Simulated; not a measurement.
# CH₄ (singlet): from Hartree-Fock to the top rungs at scale of all distances = 1.311, 6-31G, part 2 of 2

Gaussian basis; 6-31G, core rule «outside noble gas», up to 1 orbitals frozen. Earlier steps stand in the parts before.

### 10 CASSCF and NEVPT2, 2 electrons in 2 orbitals

Input file in.yaml:

```yaml
crystal:
  periodic: [false, false, false]
  atoms:
    - {symbol: C, position_ang: [0.000000, 0.000000, 0.000000]}
    - {symbol: H, position_ang: [0.823356, 0.825944, 0.824910]}
    - {symbol: H, position_ang: [-0.828003, -0.821645, 0.824553]}
    - {symbol: H, position_ang: [-0.821465, 0.823525, -0.829204]}
    - {symbol: H, position_ang: [0.826111, -0.827823, -0.820259]}
basis:
  gaussian: {orbitals: 6-31G}
correlation: {method: sc_nevpt2, electrons: outside_noble_gas, active_space: {window: {electrons: 2, orbitals: 2}}}
```

Launch:

```sh
$ dft run in.yaml --threads 1 --pin off --events-out ev --progress --plain --max-ram 2393MiB
```

Output:

```text
Functional definition: HF
  name "HF"
  cite "Fock, Z. Phys. 61, 126 (1930) doi:10.1007/BF01340294"
  parent pbe
  exchange = exact_x
  correlation = 0
255 factors; integrals over basis functions are off by at most 2.8e-4 eV
mean field evaluation 1: about -1088.0280 eV, gradient 7.7e0 eV
mean field evaluation 2: about -1088.0257 eV, gradient 7.7e0 eV
mean field evaluation 4: about -1088.2665 eV, gradient 1.2e0 eV
mean field evaluation 8: about -1088.2711 eV, gradient 9.2e-7 eV
mean field -1088.27111039 eV, -39.9932256502 hartree, gradient 3.2e-6 eV, S^2 0.000000; 0 other end points of the search recorded, 0 dependent functions left out
reference -1088.27111039 eV, -39.9932256502 hartree; 5, 5 occupied and 12, 12 virtual orbitals, 255 factors
state -1089.00415625 eV, -40.0201645888 hartree
state -1089.00415625 eV, -40.0201645888 hartree; corrected -1091.82817095 eV, -40.1239452146 hartree
Total energy: -1091.82817095 eV, -40.1239452146 hartree
```

Wall time 0.12 s (1 thread of Arm Neoverse V2, shared host).

From the report: 4 determinants; active occupations 1.95, 0.05.

### 11 CASSCF and MRCISD+Q, 8 electrons in 8 orbitals

Changes to in.yaml since step 10:

```diff
@@ -10,2 +10,2 @@
   gaussian: {orbitals: 6-31G}
-correlation: {method: sc_nevpt2, electrons: outside_noble_gas, active_space: {window: {electrons: 2, orbitals: 2}}}
+correlation: {method: fic_mrcisd_q, electrons: outside_noble_gas, active_space: {window: {electrons: 8, orbitals: 8}, shells: [{species: C, l: s, shell: 2}, {species: C, l: p, shell: 2}, {species: H, l: s, shell: 1}]}}
```

The command is unchanged.

Output, cut to the lines that bear on the results:

```text
Functional definition: HF
  name "HF"
  cite "Fock, Z. Phys. 61, 126 (1930) doi:10.1007/BF01340294"
  parent pbe
[...]
400 factors; integrals over basis functions are off by at most 2.2e-8 eV
[...]
mean field -1088.27122738 eV, -39.9932299494 hartree, gradient 3.1e-6 eV, S^2 0.000000; 0 other end points of the search recorded, 0 dependent functions left out
reference -1088.27122738 eV, -39.9932299494 hartree; 5, 5 occupied and 12, 12 virtual orbitals, 400 factors
state -1091.82046776 eV, -40.1236621277 hartree
contracted CI cycle   1: correlation 0.00000000 eV, 0.0000000000 hartree, residual 6.84e0 eV
contracted CI cycle   2: correlation -0.76711253 eV, -0.0281908653 hartree, residual 1.42e0 eV
contracted CI cycle   3: correlation -0.79812860 eV, -0.0293306851 hartree, residual 2.46e-1 eV
contracted CI cycle   4: correlation -0.79902311 eV, -0.0293635578 hartree, residual 5.92e-2 eV
contracted CI cycle   5: correlation -0.79907502 eV, -0.0293654655 hartree, residual 1.40e-2 eV
contracted CI cycle   6: correlation -0.79907766 eV, -0.0293655625 hartree, residual 2.35e-3 eV
contracted CI cycle   7: correlation -0.79907774 eV, -0.0293655654 hartree, residual 4.06e-4 eV
state -1091.82046776 eV, -40.1236621277 hartree; corrected -1092.63122319 eV, -40.1534568403 hartree
Total energy: -1092.63122319 eV, -40.1534568403 hartree
Checks for a lower state left out: starts, orbital_swaps
```

Run time: 2.6 s. Hardware: 1 thread of Arm Neoverse V2, shared host.

From the report: 1,284 determinants; active occupations 1.96, 1.94, 1.94, 1.94, 0.06, 0.05, 0.05, 0.05.

### 12 CASSCF and NEVPT2, 8 electrons in 8 orbitals

Changes to in.yaml since step 11:

```diff
@@ -10,2 +10,2 @@
   gaussian: {orbitals: 6-31G}
-correlation: {method: fic_mrcisd_q, electrons: outside_noble_gas, active_space: {window: {electrons: 8, orbitals: 8}, shells: [{species: C, l: s, shell: 2}, {species: C, l: p, shell: 2}, {species: H, l: s, shell: 1}]}}
+correlation: {method: sc_nevpt2, electrons: outside_noble_gas, active_space: {window: {electrons: 8, orbitals: 8}, shells: [{species: C, l: s, shell: 2}, {species: C, l: p, shell: 2}, {species: H, l: s, shell: 1}]}}
```

The command is unchanged.

Output:

```text
Functional definition: HF
  name "HF"
  cite "Fock, Z. Phys. 61, 126 (1930) doi:10.1007/BF01340294"
  parent pbe
  exchange = exact_x
  correlation = 0
400 factors; integrals over basis functions are off by at most 2.2e-8 eV
mean field evaluation 1: about -1088.0280 eV, gradient 7.7e0 eV
mean field evaluation 2: about -1088.0258 eV, gradient 7.7e0 eV
mean field evaluation 4: about -1088.2666 eV, gradient 1.2e0 eV
mean field evaluation 8: about -1088.2712 eV, gradient 7.2e-7 eV
mean field -1088.27122738 eV, -39.9932299494 hartree, gradient 3.1e-6 eV, S^2 0.000000; 0 other end points of the search recorded, 0 dependent functions left out
reference -1088.27122738 eV, -39.9932299494 hartree; 5, 5 occupied and 12, 12 virtual orbitals, 400 factors
state -1091.82046776 eV, -40.1236621277 hartree
state -1091.82046776 eV, -40.1236621277 hartree; corrected -1092.46553174 eV, -40.1473677917 hartree
Total energy: -1092.46553174 eV, -40.1473677917 hartree
Checks for a lower state left out: starts, orbital_swaps
```

Wall time 2 s (1 thread of Arm Neoverse V2, shared host).

From the report: 1,284 determinants; active occupations 1.96, 1.94, 1.94, 1.94, 0.06, 0.05, 0.05, 0.05.

### 13 Full CI

Changes to in.yaml since step 12:

```diff
@@ -10,2 +10,2 @@
   gaussian: {orbitals: 6-31G}
-correlation: {method: sc_nevpt2, electrons: outside_noble_gas, active_space: {window: {electrons: 8, orbitals: 8}, shells: [{species: C, l: s, shell: 2}, {species: C, l: p, shell: 2}, {species: H, l: s, shell: 1}]}}
+correlation: {method: fci, electrons: outside_noble_gas}
```

Launched as before.

Output:

```text
Functional definition: HF
  name "HF"
  cite "Fock, Z. Phys. 61, 126 (1930) doi:10.1007/BF01340294"
  parent pbe
  exchange = exact_x
  correlation = 0
400 factors; integrals over basis functions are off by at most 2.2e-8 eV
mean field evaluation 1: about -1088.0280 eV, gradient 7.7e0 eV
mean field evaluation 2: about -1088.0258 eV, gradient 7.7e0 eV
mean field evaluation 4: about -1088.2666 eV, gradient 1.2e0 eV
mean field evaluation 8: about -1088.2712 eV, gradient 7.2e-7 eV
mean field -1088.27122738 eV, -39.9932299494 hartree, gradient 3.1e-6 eV, S^2 0.000000; 0 other end points of the search recorded, 0 dependent functions left out
1 core orbitals not correlated: weight in the atoms' cores, before any rotation towards them, 1.000 or more for the frozen orbitals, at most 0.000 for the correlated occupied ones
reference -1088.27122738 eV, -39.9932299494 hartree; 4, 4 occupied and 12, 12 virtual orbitals, 400 factors
state -1092.63434744 eV, -40.1535716542 hartree
Total energy: -1092.63434744 eV, -40.1535716542 hartree
```

Wall time 3 s (1 thread of Arm Neoverse V2, shared host).

From the report: 828,944 determinants, symmetry A1.

### 14 How many determinants matter

Natural occupations of the FCI state about the gap (report; correlated orbitals 1 to 10): 1.961, 1.931, 1.931, 1.931, 0.062, 0.054, 0.054, 0.054, 0.004, 0.004. The count of effectively unpaired electrons, Σ n²(2 − n)², is 0.11; a single determinant of this spin has 0.

### 15 The ladder

The yardstick is full CI for this spin, exact in this basis with these frozen cores. Rows without a time are mean-field rows or come out of runs for another level: lower rungs of the coupled-cluster runs, CASSCF and MRCISD of the multireference runs, or the Hartree-Fock search.

Differences are taken before rounding.

| method | energy from the lowest RHF (meV) | from FCI (meV) | time |
| --- | --- | --- | --- |
| RHF | 0.0 | +4363.2 |  |
| RMP2 | -3401.9 | +961.3 |  |
| CISD | -3938.1 | +425.1 | 0.18 s |
| RCCSD | -4232.4 | +130.9 |  |
| RCCSD(T) | -4347.1 | +16.1 | 0.12 s |
| BCCD(T) | -4348.5 | +14.7 | 0.15 s |
| RCCSDT | -4361.8 | +1.4 |  |
| CISDTQ | -4338.5 | +24.7 | 0.81 s |
| RCCSDT(Q) | -4362.6 | +0.6 | 0.36 s |
| RCCSDTQ | -4362.4 | +0.8 | 1.9 s |
| CASSCF pair | -733.0 | +3630.2 |  |
| NEVPT2 pair | -3557.1 | +806.2 | 0.12 s |
| MRCISD pair | -4065.4 | +297.8 |  |
| MRCISD+Q pair | -4350.1 | +13.2 | 0.21 s |
| CASSCF valence | -3549.4 | +813.9 |  |
| NEVPT2 valence | -4194.4 | +168.8 | 2 s |
| MRCISD valence | -4348.4 | +14.8 |  |
| MRCISD+Q valence | -4360.1 | +3.1 | 2.6 s |
| FCI | -4363.2 | 0 | 3 s |

Among the levels timed on like hardware and quicker than the yardstick, those that no quicker one beats, quickest first: RCCSD(T) (0.12 s, +16.1 meV); BCCD(T) (0.15 s, +14.7 meV); MRCISD+Q pair (0.21 s, +13.2 meV); RCCSDT(Q) (0.36 s, +0.6 meV). Runs this short are mostly start-up, so their order is noise.

### 16 Summary of results

The summary covers parts 1 to 2.

```
                         quantity                                                                                                   value
          FCI from the RHF energy                                                                                              -4.3632 eV
                    RMP2 from FCI                                                                                              +961.3 meV
                   RCCSD from FCI                                                                                              +130.9 meV
                RCCSD(T) from FCI                                                                                               +16.1 meV
               RCCSDT(Q) from FCI                                                                                                +0.6 meV
             NEVPT2 pair from FCI                                                                                              +806.2 meV
           MRCISD+Q pair from FCI                                                                                               +13.2 meV
          NEVPT2 valence from FCI                                                                                              +168.8 meV
levels within 1 kcal/mol (43 meV)  RCCSD(T), BCCD(T), RCCSDT, CISDTQ, RCCSDT(Q), RCCSDTQ, MRCISD+Q pair, MRCISD valence, MRCISD+Q valence
                    T1 diagnostic                                                                                                   0.012
   effectively unpaired electrons                                                                                                    0.11
```

**Reading.** RCCSD(T) lands +16.1 meV from the yardstick (0.4 % of the correlation energy). One determinant dominates. Of the multireference levels listed MRCISD+Q valence comes nearest in total energy (+3.1 meV), which doesn't show that its space is the better one. These misses are within one basis, not against nature.
